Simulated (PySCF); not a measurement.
# C6H6 (benzene) at 3 levels

We compute a comparison of 3 runs (HF/STO-3G, HF/3-21G, B3LYP/6-31G*) of C6H6 (benzene). The job is set up through a Python script.

Program for the calculation: PySCF 2.14.0.

**What is known from experiment.**

Benzene is a planar hexagonal ring of six equivalent C–H units, held together by $\sigma$ bonds and a delocalised $\pi$ system of six electrons. In laser-induced electron diffraction on the vapour, the fitted C–C length falls from 152 to 143 pm and the C–H length grows from 113 to 126 pm as the momentum of the returning electron is raised from 1.9 to 2.1 a.u. [6]. These depend strongly on the momentum chosen and all exceed the usual 139 and 109 pm, so they are a poor test of a calculated geometry.

Removing the most weakly bound $\pi$ electron takes $9.242 \pm 0.01$ eV by photoionization mass spectrometry, the mean of three determinations [4]. Rydberg series in high-resolution absorption, quoted from earlier work, converge to $9.247 \pm 0.002$ eV [4]. The two agree within their uncertainties. For $\mathrm{C_6D_6}$ the corresponding values are $9.245 \pm 0.01$ and $9.251 \pm 0.002$ eV [4]. The small rise on deuteration in the Rydberg limits suggests that the cation has the lower zero-point energy, which would put the adiabatic energy between static minima slightly above the measured one. A second ionization threshold appears at 11.53 eV in $\mathrm{C_6H_6}$ and 11.59 eV in $\mathrm{C_6D_6}$, with a suggested assignment to an $a_{2u}$ $\pi$ electron [4]; it is now generally ascribed to the $e_{2g}$ $\sigma$ level.

The lowest $\pi\to\pi^*$ singlet, $^1B_{2u}$, is forbidden by symmetry and gains intensity through the ring mode $\nu_6$. Its $6_0^1$ band lies at 38636.47 cm$^{-1}$ for single molecules in helium nanodroplets at 0.38 K, read from the zero-phonon line [1]. In multiphoton ionization of trace vapour under ambient conditions the same band peaks at 259.00 nm, and the hot band $6_1^0$ at 266.80 nm [2]. None of these is the electronic origin or a vertical energy. One quantum of $\nu_1$ added to the $\nu_6$ level of this excited state measures 924.26 cm$^{-1}$ in the droplets, against a quoted gas-phase value of 923.538 cm$^{-1}$ [1].

The higher singlets were measured by vacuum-ultraviolet absorption in $\mathrm{CO_2}$ ice (1:100) deposited at 20 K. The $6_0^1$ band of $^1B_{1u}$ is at 5.99 eV, compared with 6.07 eV quoted for the gas, and its combination with $\nu_1$ is at 6.10 eV in the ice [3]. The intense $^1E_{1u}$ band peaks at 6.77 eV in the ice and at a quoted 6.97 eV in the gas [3]. For the free molecule the gas values are the ones to compare.

Infrared bands of benzene in porous amorphous water ice (1:70), deposited at 20 K, lie at 692 (broad), 1038 and 1479 cm$^{-1}$ [5]. The first, the out-of-plane C–H bend, is above its gas-phase position of roughly 670 cm$^{-1}$. Bands at 3016 and 3039 cm$^{-1}$ weaken as hydrogen atoms consume the benzene [5]; they fall in the C–H stretching region, where the ice itself absorbs strongly, and the lower one is unusually low for benzene.

Sources

[1] "UV spectra of benzene isotopomers and dimers in helium nanodroplets" (2004, arXiv:physics/0407122)
[2] "Sub-PPB Detection with Gas-Phase Multiphoton Electron Extraction Spectroscopy under Ambient Conditions" (2024, doi:10.3390/s24072040)
[3] "VUV spectroscopy of an electron irradiated benzene : carbon dioxide interstellar ice analogue" (2019, doi:10.1039/c9ra00462a)
[4] "Mass Spectrometric Study of Photoionization. I. Apparatus and Initial Observations on Acetylene, Acetylene-d2, Benzene, and Benzene-d6" (1964, doi:10.6028/jres.068A.040)
[5] "Penetration of Non-energetic Hydrogen Atoms into Amorphous Solid Water and their Reaction with Embedded Benzene and Naphthalene" (2022, arXiv:2205.15472)
[6] "Extracting conformational structure information of benzene molecules via laser-induced electron diffraction" (2016, doi:10.1063/1.4952602)

This is context; the session makes no direct comparison.

## Step 1: Starting point

C6H6 has 12 atoms, charge 0, and is taken as a singlet. SMILES: `c1ccccc1`. The coordinates come from a GFN2-xTB relaxation.

Bond lengths: C1–C2 1.385 Å, C2–C3 1.384 Å, C3–C4 1.385 Å, C4–C5 1.385 Å, C1–C6 1.385 Å, C5–C6 1.384 Å, C1–H7 1.080 Å, C2–H8 1.081 Å, C3–H9 1.080 Å, C4–H10 1.080 Å, C5–H11 1.081 Å, C6–H12 1.081 Å. Some angles: C1–C2–C3 120.0°, C2–C1–C6 120.0°, C2–C3–C4 120.0°, C3–C4–C5 120.0°, C4–C5–C6 120.0°, C1–C6–C5 120.0°, C1–C2–H8 120.0°, C3–C2–H8 120.0°, C2–C1–H7 120.0°, C6–C1–H7 120.0°.

## Step 2: The energy at HF/STO-3G (run 1)

Input file calc.py:

```python
from pyscf import gto

mol = gto.M(
    atom='''
C     -0.868650    -0.985700     0.437030
C      0.373390    -0.843300     1.032660
C      1.241630     0.142700     0.595940
C      0.868200     0.986500    -0.436360
C     -0.373390     0.843640    -1.032450
C     -1.241630    -0.142400    -0.595820
H     -1.545530    -1.756030     0.777170
H      0.664350    -1.501890     1.838390
H      2.210940     0.253470     1.060310
H      1.545570     1.755880    -0.777620
H     -0.664250     1.501720    -1.838640
H     -2.210620    -0.254580    -1.060620
''',
    verbose=3,
    max_memory=1860,
    basis='sto-3g',
    charge=0,
)

mf = mol.RHF()
mf.conv_tol = 1e-10
mf.kernel()
if not mf.converged:
    mf = mf.newton().run(mf.mo_coeff, mf.mo_occ)

e_final = mf.e_tot
print('Final energy', e_final)
```

On the command line:

```console
$ OMP_NUM_THREADS=1 python calc.py
```

The log of the run:

```text
converged SCF energy = -227.891301383301
Final energy -227.89130138330145
```

Run time: 1 s. Hardware: 1 thread of Intel Xeon at 2.70GHz, shared host; peak memory 0.12 GiB.

## Step 3: A single-point energy at HF/3-21G (run 2)

Input file input.py:

```python
from pyscf import gto, scf

molecule = gto.Mole()
molecule.atom = '''
C       -0.868650      -0.985700       0.437030
C        0.373390      -0.843300       1.032660
C        1.241630       0.142700       0.595940
C        0.868200       0.986500      -0.436360
C       -0.373390       0.843640      -1.032450
C       -1.241630      -0.142400      -0.595820
H       -1.545530      -1.756030       0.777170
H        0.664350      -1.501890       1.838390
H        2.210940       0.253470       1.060310
H        1.545570       1.755880      -0.777620
H       -0.664250       1.501720      -1.838640
H       -2.210620      -0.254580      -1.060620
'''
molecule.charge = 0
molecule.verbose = 4
molecule.spin = 0
molecule.basis = '3-21g'
molecule.max_memory = 1860
molecule.build()

myscf = scf.RHF(molecule)
myscf.conv_tol = 1e-10
myscf.kernel()
if not myscf.converged:
    myscf = myscf.newton().run(myscf.mo_coeff, myscf.mo_occ)

e_final = myscf.e_tot
print(f'total energy: {e_final:.8f} hartree')
```

On the command line:

```console
$ OMP_NUM_THREADS=1 python input.py
```

The log of the run:

```text
PySCF version 2.14.0

[INPUT] num. atoms = 12
[INPUT] num. electrons = 42
[INPUT] charge = 0
[INPUT] spin (= nelec alpha-beta = 2S) = 0
[INPUT] symmetry False subgroup None
[INPUT] Mole.unit = angstrom
[INPUT] Symbol           X                Y                Z      unit          X                Y                Z       unit  Magmom
[INPUT]  1 C     -0.868650000000  -0.985700000000   0.437030000000 AA   -1.641510598103  -1.862703040984   0.825867008219 Bohr   0.0
[INPUT]  2 C      0.373390000000  -0.843300000000   1.032660000000 AA    0.705604837651  -1.593606040846   1.951444579793 Bohr   0.0
[INPUT]  3 C      1.241630000000   0.142700000000   0.595940000000 AA    2.346340648044   0.269663917975   1.126163386673 Bohr   0.0
[INPUT]  4 C      0.868200000000   0.986500000000  -0.436360000000 AA    1.640660221347   1.864214821883  -0.824600891715 Bohr   0.0
[INPUT]  5 C     -0.373390000000   0.843640000000  -1.032450000000 AA   -0.705604837651   1.594248547728  -1.951047737307 Bohr   0.0
[INPUT]  6 C     -1.241630000000  -0.142400000000  -0.595820000000 AA   -2.346340648044  -0.269097000138  -1.125936619538 Bohr   0.0
[INPUT]  7 H     -1.545530000000  -1.756030000000   0.777170000000 AA   -2.920628417299  -3.318415766520   1.468638452228 Bohr   0.0
[INPUT]  8 H      0.664350000000  -1.501890000000   1.838390000000 AA    1.255439550855  -2.838160769223   3.474053610139 Bohr   0.0
[INPUT]  9 H      2.210940000000   0.253470000000   1.060310000000 AA    4.178071077846   0.478988880794   2.003695507138 Bohr   0.0
[INPUT] 10 H      1.545570000000   1.755880000000  -0.777620000000 AA    2.920704006344   3.318132307601  -1.469488828984 Bohr   0.0
[INPUT] 11 H     -0.664250000000   1.501720000000  -1.838640000000 AA   -1.255250578242   2.837839515782  -3.474526041670 Bohr   0.0
[INPUT] 12 H     -2.210620000000  -0.254580000000  -1.060620000000 AA   -4.177466365486  -0.481086476792  -2.004281322236 Bohr   0.0

nuclear repulsion = 204.869383817769
number of shells = 42
number of NR pGTOs = 108
number of NR cGTOs = 66
basis = 3-21g
ecp = {}

******** <class 'pyscf.scf.hf.RHF'> ********
method = RHF
initial guess = minao
damping factor = 0
level_shift factor = 0
DIIS = <class 'pyscf.scf.diis.CDIIS'>
diis_start_cycle = 1
diis_space = 8
diis_damp = 0
SCF conv_tol = 1e-10
SCF conv_tol_grad = None
SCF max_cycles = 50
direct_scf = True
direct_scf_tol = 1e-13
Set gradient conv threshold to 1e-05
Initial guess from minao.
init E= -231.159575683903
  HOMO = -0.253765092048695  LUMO = 0.0507243402492342  gap/eV = 8.28558
cycle= 1 E= -229.366276902895  delta_E= 1.79  |g|= 0.364  |ddm|=  3.8
  HOMO = -0.359931984772555  LUMO = 0.130966657887525  gap/eV = 13.35803
cycle= 2 E= -229.415717109182  delta_E= -0.0494  |g|= 0.0966  |ddm|= 0.844
  HOMO = -0.331923775374352  LUMO = 0.157966220980104  gap/eV = 13.33059
cycle= 3 E= -229.418976450693  delta_E= -0.00326  |g|= 0.0228  |ddm|= 0.242
  HOMO = -0.339978579233154  LUMO = 0.15048207609456  gap/eV = 13.34611
cycle= 4 E= -229.419145153651  delta_E= -0.000169  |g|= 0.00245  |ddm|= 0.0352
  HOMO = -0.339310826609159  LUMO = 0.150973148832721  gap/eV = 13.34131
cycle= 5 E= -229.419147665998  delta_E= -2.51e-06  |g|= 0.000261  |ddm|= 0.00677
  HOMO = -0.339299452845452  LUMO = 0.150984747000619  gap/eV = 13.34131
cycle= 6 E= -229.419147699861  delta_E= -3.39e-08  |g|= 3.86e-05  |ddm|= 0.000888
  HOMO = -0.339291099629536  LUMO = 0.150992340744801  gap/eV = 13.34129
cycle= 7 E= -229.419147700586  delta_E= -7.25e-10  |g|= 8.69e-06  |ddm|= 0.000121
  HOMO = -0.339290298800223  LUMO = 0.15099307328151  gap/eV = 13.34129
cycle= 8 E= -229.419147700605  delta_E= -1.9e-11  |g|= 2.09e-06  |ddm|= 1.31e-05
  HOMO = -0.33928997771813  LUMO = 0.150993371964273  gap/eV = 13.34129
Extra cycle  E= -229.419147700608  delta_E= -2.84e-12  |g|= 1.24e-06  |ddm|= 4.44e-06
converged SCF energy = -229.419147700608
total energy: -229.41914770 hartree
```

Wall time 1.3 s (1 thread of Intel Xeon at 2.70GHz, shared host); peak memory 0.12 GiB.

## Step 4: The energy at B3LYP/6-31G(d) (spherical functions) (run 3)

Input file calc.py:

```python
from pyscf import gto, dft

system = gto.M(
    atom=[
    ('C', (-0.868650, -0.985700, 0.437030)),
    ('C', (0.373390, -0.843300, 1.032660)),
    ('C', (1.241630, 0.142700, 0.595940)),
    ('C', (0.868200, 0.986500, -0.436360)),
    ('C', (-0.373390, 0.843640, -1.032450)),
    ('C', (-1.241630, -0.142400, -0.595820)),
    ('H', (-1.545530, -1.756030, 0.777170)),
    ('H', (0.664350, -1.501890, 1.838390)),
    ('H', (2.210940, 0.253470, 1.060310)),
    ('H', (1.545570, 1.755880, -0.777620)),
    ('H', (-0.664250, 1.501720, -1.838640)),
    ('H', (-2.210620, -0.254580, -1.060620)),
],
    charge=0,
    verbose=4,
    basis='6-31g*',
    max_memory=1860,
)

mf = dft.RKS(system, xc='b3lyp')
mf.conv_tol = 1e-10
mf.grids.level = 5
mf.kernel()
if not mf.converged:
    mf = mf.newton().run(mf.mo_coeff, mf.mo_occ)

energy = mf.e_tot
print(f'total energy: {energy:.8f} hartree')
```

On the command line:

```console
$ OMP_NUM_THREADS=1 python calc.py
```

The log of the run:

```text
PySCF version 2.14.0

[... 76 lines left out ...]
converged SCF energy = -232.242774231051
total energy: -232.24277423 hartree
```

Wall time 27 s (1 thread of Intel Xeon at 2.70GHz, shared host); peak memory 0.49 GiB.

## Step 5: The series

```csv
run,level,integration grid,energy (Eh),dipole moment (D),HOMO energy (eV),LUMO energy (eV),wall time
1,HF/STO-3G,–,-227.891301,0.00,-7.71,7.38,1 s
2,HF/3-21G,–,-229.419148,0.00,-9.23,4.11,1.3 s
3,B3LYP/6-31G* (spherical functions),5,-232.242774,0.00,-6.74,0.17,27 s
```

## Step 6: Outcome

| quantity | value |
| --- | --- |
| run 3: total energy | -232.24277 Eh |
| run 3: dipole moment | 0.00 D |
| run 3: HOMO energy | -6.74 eV |
| run 3: LUMO energy | 0.17 eV |
| run 3: HOMO–LUMO gap | 6.91 eV |

In words: The HOMO–LUMO gap runs from 6.91 eV (B3LYP/6-31G*) to 15.09 eV (HF/STO-3G). The two ends differ in method and basis. In run 1 the basis is minimal, so the values are rough. All runs together took 30 s, the longest 27 s.
